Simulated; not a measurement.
# NH (singlet): correlated methods under varied settings, part 2 of 2

Gaussian basis; the settings change from run to run. The steps go on from the part before.

### Step 9. CCSDT on UHF/STO-3G

in.yaml

```yaml
crystal:
  periodic: [false, false, false]
  atoms:
    - {symbol: N, position_ang: [0.000000, 0.000000, 0.000000]}
    - {symbol: H, position_ang: [0.000000, 0.000000, 1.039652]}
basis:
  gaussian: {orbitals: STO-3G}
magnetization: {spin_polarized: true, initial_magnetization: 0}
correlation: {method: ccsdt, electrons: outside_noble_gas}
accuracy: high
scf: {omitted_lower_state_checks: [cluster_reference]}
output: {forces: true}
```

The run is started by

```bash
dft run in.yaml --threads 1 --pin off --events-out ev --progress --plain --max-ram 2393MiB
```

The program printed:

```text
Functional definition: HF
  name "HF"
  cite "Fock, Z. Phys. 61, 126 (1930) doi:10.1007/BF01340294"
  parent pbe
  exchange = exact_x
  correlation = 0
these checks for a lower state are left out or cut short: cluster_reference
77 factors; integrals over basis functions are off by at most 1.1e-8 eV
mean field evaluation 1: about -1473.0030 eV, gradient 2.9e0 eV
mean field evaluation 2: about -1473.0108 eV, gradient 3.0e0 eV
mean field evaluation 4: about -1473.0737 eV, gradient 4.2e-2 eV
mean field evaluation 8: about -1473.0737 eV, gradient 2.2e-6 eV
mean field evaluation 16: about -1475.2910 eV, gradient 6.7e-1 eV
mean field evaluation 32: about -1473.0737 eV, gradient 1.8e-5 eV
mean field -1475.31144654 eV, -54.2166956584 hartree, gradient 1.5e-8 eV, S^2 1.000000; 8 other end points of the search recorded, 0 dependent functions left out
1 core orbitals not correlated: weight in the atoms' cores, before any rotation towards them, 1.000 or more for the frozen orbitals, at most 0.000 for the correlated occupied ones
reference -1475.31144654 eV, -54.2166956584 hartree; 3, 3 occupied and 2, 2 virtual orbitals, 77 factors
second order -0.43661751 eV of doubles, -0.00000000 eV of singles
cycle   1  -0.61779424 eV  change   -1.8e-1 eV  update   4.2e-2
cycle   2  -0.76718712 eV  change   -1.5e-1 eV  update   3.3e-2
cycle   3  -0.87912287 eV  change   -1.1e-1 eV  update   3.1e-2
cycle   4  -1.34479935 eV  change   -4.7e-1 eV  update   3.0e-2
cycle   5  -1.87106982 eV  change   -5.3e-1 eV  update   2.2e-2
cycle   6  -1.81073029 eV  change    6.0e-2 eV  update   3.3e-3
cycle   7  -1.96104614 eV  change   -1.5e-1 eV  update   3.3e-3
cycle   8  -1.65407774 eV  change    3.1e-1 eV  update   4.6e-3
cycle   9  -2.01927837 eV  change   -3.7e-1 eV  update   1.0e-2
cycle  10  -2.01038766 eV  change    8.9e-3 eV  update   7.8e-3
cycle  11  -1.78229307 eV  change    2.3e-1 eV  update   7.3e-3
cycle  12  -1.94975662 eV  change   -1.7e-1 eV  update   4.5e-3
cycle  13  -1.87098895 eV  change    7.9e-2 eV  update   4.0e-3
cycle  14  -1.87408914 eV  change   -3.1e-3 eV  update   1.7e-4
cycle  15  -1.87251851 eV  change    1.6e-3 eV  update   1.3e-5
cycle  16  -1.87435992 eV  change   -1.8e-3 eV  update   9.2e-5
cycle  17  -1.87433257 eV  change    2.7e-5 eV  update   2.3e-6
cycle  18  -1.87432568 eV  change    6.9e-6 eV  update   4.2e-7
cycle  19  -1.87432554 eV  change    1.4e-7 eV  update   6.5e-8
cycle  20  -1.87432553 eV  change    1.0e-8 eV  update   2.8e-8
cycle  21  -1.87432503 eV  change    5.0e-7 eV  update   2.6e-8
cycle  22  -1.87432503 eV  change   5.4e-11 eV  update  2.5e-10
cycle  23  -1.87432503 eV  change   7.4e-10 eV  update  1.0e-10
cycle  24  -1.87432503 eV  change  -2.6e-11 eV  update  1.0e-11
WARN: the results are in doubt because among natural orbitals full CI differs from the method by +2.439 eV
the calculation of the forces begins
Total energy: -1477.18577157 eV, -54.2855758327 hartree
Atom 0 at     0.000000     0.000000     0.000000 Å, force     0.000000     0.000000    -3.543546 eV/Å
Atom 1 at     0.000000     0.000000     1.039652 Å, force    -0.000000    -0.000000     3.543546 eV/Å
Dipole moment:    -0.000000    -0.000000     0.258541 e Å
In doubt: among natural orbitals full CI differs from the method by +2.439 eV
Checks for a lower state left out: cluster_reference
```

Wall time 0.51 s (1 thread of Arm Neoverse V2, shared host).

From the report: ⟨S²⟩ of the determinant 1.000 (pure singlet: 0.00); correlation -1.8743 eV; T1 0.002; largest double amplitude 1.01. The determinant is far from a pure spin state, so its energy mixes those of several spin states (harmless only where they are near-degenerate, as at dissociation). The program marks this result as in doubt; its last lines say why.

### Step 10. CCSDT on RHF/cc-pVTZ

in.yaml

```yaml
crystal:
  periodic: [false, false, false]
  atoms:
    - {symbol: N, position_ang: [0.000000, 0.000000, 0.000000]}
    - {symbol: H, position_ang: [0.000000, 0.000000, 1.039652]}
basis:
  gaussian: {orbitals: cc-pVTZ}
magnetization: {spin_polarized: false}
correlation: {method: ccsdt, electrons: outside_noble_gas}
```

Same command.

The program printed:

```text
Functional definition: HF
  name "HF"
  cite "Fock, Z. Phys. 61, 126 (1930) doi:10.1007/BF01340294"
  parent pbe
  exchange = exact_x
  correlation = 0
489 factors; integrals over basis functions are off by at most 1.8e-7 eV
mean field evaluation 1: about -1492.9718 eV, gradient 9.5e0 eV
mean field evaluation 2: about -1492.9720 eV, gradient 9.5e0 eV
mean field evaluation 4: about -1493.2029 eV, gradient 4.6e-1 eV
mean field evaluation 8: about -1493.2037 eV, gradient 1.4e-4 eV
mean field evaluation 16: about -1491.3351 eV, gradient 2.4e1 eV
mean field evaluation 32: about -1493.2037 eV, gradient 1.7e-3 eV
mean field -1493.20373505 eV, -54.8742251332 hartree, gradient 2.5e-6 eV, S^2 0.000000; 2 other end points of the search recorded, 0 dependent functions left out; unrestricted orbitals would lower it
unrestricted determinant -1495.26874436 eV, -54.9501128258 hartree, S^2 1.0106
1 core orbitals not correlated: weight in the atoms' cores, before any rotation towards them, 1.000 or more for the frozen orbitals, at most 0.000 for the correlated occupied ones
reference -1493.20373505 eV, -54.8742251332 hartree; 3, 3 occupied and 40, 40 virtual orbitals, 489 factors
second order -4.28540697 eV of doubles, -0.00000000 eV of singles
cycle   1  -4.73568519 eV  change   -4.5e-1 eV  update   5.3e-2
cycle   2  -5.10205187 eV  change   -3.7e-1 eV  update   3.1e-2
cycle   3  -5.12879629 eV  change   -2.7e-2 eV  update   2.1e-2
cycle   4  -5.14194750 eV  change   -1.3e-2 eV  update   1.8e-2
cycle   5  -5.17459248 eV  change   -3.3e-2 eV  update   1.7e-2
cycle   6  -5.24420742 eV  change   -7.0e-2 eV  update   1.7e-2
cycle   7  -5.39535139 eV  change   -1.5e-1 eV  update   1.5e-2
cycle   8  -5.54429598 eV  change   -1.5e-1 eV  update   1.0e-2
cycle   9  -5.54484045 eV  change   -5.4e-4 eV  update   4.3e-3
cycle  10  -5.58713931 eV  change   -4.2e-2 eV  update   2.3e-3
cycle  11  -5.56805309 eV  change    1.9e-2 eV  update   1.0e-3
cycle  12  -5.57853995 eV  change   -1.0e-2 eV  update   5.7e-4
cycle  13  -5.57598085 eV  change    2.6e-3 eV  update   1.9e-4
cycle  14  -5.57612188 eV  change   -1.4e-4 eV  update   3.1e-5
cycle  15  -5.57610272 eV  change    1.9e-5 eV  update   1.2e-5
cycle  16  -5.57612204 eV  change   -1.9e-5 eV  update   5.4e-6
cycle  17  -5.57612598 eV  change   -3.9e-6 eV  update   2.8e-6
cycle  18  -5.57612452 eV  change    1.5e-6 eV  update   1.4e-6
cycle  19  -5.57611860 eV  change    5.9e-6 eV  update   7.2e-7
cycle  20  -5.57612233 eV  change   -3.7e-6 eV  update   4.4e-7
cycle  21  -5.57612296 eV  change   -6.3e-7 eV  update   1.8e-7
cycle  22  -5.57612299 eV  change   -2.3e-8 eV  update   5.9e-8
WARN: these amplitudes may be one of several solutions (largest doubles amplitude 0.92, level shift 0.00 eV)
Total energy: -1498.77985804 eV, -55.0791438733 hartree
```

Wall time 2 s (1 thread of Arm Neoverse V2, shared host).

From the report: correlation -5.5761 eV; T1 0.008; largest double amplitude 0.92. The report flags that the cluster equations may have other roots.

### Step 11. All runs side by side

 † marks a result that the program doubts.

| level | correlated | functions | energy (eV) | time |
| --- | --- | --- | --- | --- |
| HF/def2-mTZVP |  | 22 | -1493.0971 | 0.09 s |
| MP2 on RHF/cc-pVTZ-DK | valence | 44 | -1498.2825 | 0.42 s |
| MP2 on UHF/cc-pVDZ (beside a point charge, relativity set) | all | 19 | -1498.3948 | 0.18 s |
| MP2 on RHF/aug-cc-pVDZ | all | 32 | -1496.5258 | 0.12 s |
| BCCD(T) on RHF/pcseg-2 | outside noble gas | 44 | -1498.4272 | 0.45 s |
| BCCD(T)/def2-SVPD (on PBE0 orbitals) † | outside noble gas | 28 | -1497.6434 | 3 s |
| CASSCF(2,5)/aug-cc-pVDZ (mean of several states) |  | 32 | -1493.5812 | 0.21 s |
| CCSDT on UHF/STO-3G † | outside noble gas | 6 | -1477.1858 | 0.51 s |
| CCSDT on RHF/cc-pVTZ † | outside noble gas | 44 | -1498.7799 | 2 s |

### Step 12. Outcome

What follows sums up all 2 parts.

```
quantity                                        value
    runs                                            9
quickest                        HF/def2-mTZVP, 0.09 s
 slowest  BCCD(T)/def2-SVPD (on PBE0 orbitals) †, 3 s
```

**Reading.** Total energies in different bases, with other cores or another treatment of relativity can't be set against each other. BCCD(T)/def2-SVPD (on PBE0 orbitals) † took 33 times as long as HF/def2-mTZVP; the jobs differ in more than the method.
